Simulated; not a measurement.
Bi$_{2}$Se$_{3}$:
```yaml
crystal:
  lattice:
    - [2.05182, 1.18462, 9.31245]
    - [-2.05182, 1.18462, 9.31245]
    - [0.00000, -2.36924, 9.31245]
  atoms:
    - { symbol: Bi, position: [0.40127, 0.40127, 0.40127] }
    - { symbol: Bi, position: [0.59873, 0.59873, 0.59873] }
    - { symbol: Se, position: [0.00000, 0.00000, 0.00000] }
    - { symbol: Se, position: [0.20944, 0.20944, 0.20944] }
    - { symbol: Se, position: [0.79056, 0.79056, 0.79056] }
```

Relaxed with LDA. Special points in fractions of this cell's reciprocal vectors: Γ (0.000, 0.000, 0.000); T (0.500, 0.500, 0.500); H2 (0.823, 0.177, 0.500); H0 (0.500, -0.177, 0.177); L (0.500, 0.000, 0.000); S0 (0.339, -0.339, 0.000); S2 (0.661, 0.000, 0.339); F (0.500, 0.000, 0.500).

Problem. List the band energies nearest the Fermi level at these points for LDA in a plane-wave PAW code.

Solution. In eV from the Fermi level; about four levels below and three above (degenerate sets whole), none deeper than 8.9 eV; points with the same levels are listed once.

| k | below | above |
|---|---|---|
| Γ | -2.04 -2.04 -1.32 -1.32 -0.01 | 0.01 1.16 1.16 |
| T | -1.69 -1.59 -1.59 -0.64 | 0.64 1.57 1.57 |
| H2 | -2.78 -2.13 -1.18 -0.77 | 1.45 2.01 2.81 |
| L | -3.27 -2.49 -1.32 -0.56 | 0.62 1.64 2.85 |
| S0 | -3.22 -1.86 -1.45 -0.73 | 1.44 2.39 2.47 |
| F | -2.14 -2.04 -1.91 -1.03 | 1.15 1.83 2.50 |

Space group R-3m. Symmetry was held in the LDA relaxation. A crystal of weakly bound layers computed without a dispersion correction: the cell and the soft elastic constants depend strongly on that. The measured gap is 0.30 eV (temperature not stated; as given in Sudong Park, Byungki Ryu, Journal of the Korean Physical Society (2016), arXiv:1610.06451), which this level misses. Here a gap of only about 0.02 eV is left, at Γ, with the Fermi level inside it. Spin–orbit coupling is left out, though it is strong in Bi and changes the bands near the gap markedly.

Potentials: the earlier of the program's two PAW sets. The files were generated under PBE; for other functionals the program regenerates the frozen cores, and for LDA and PBEsol the local potential too.
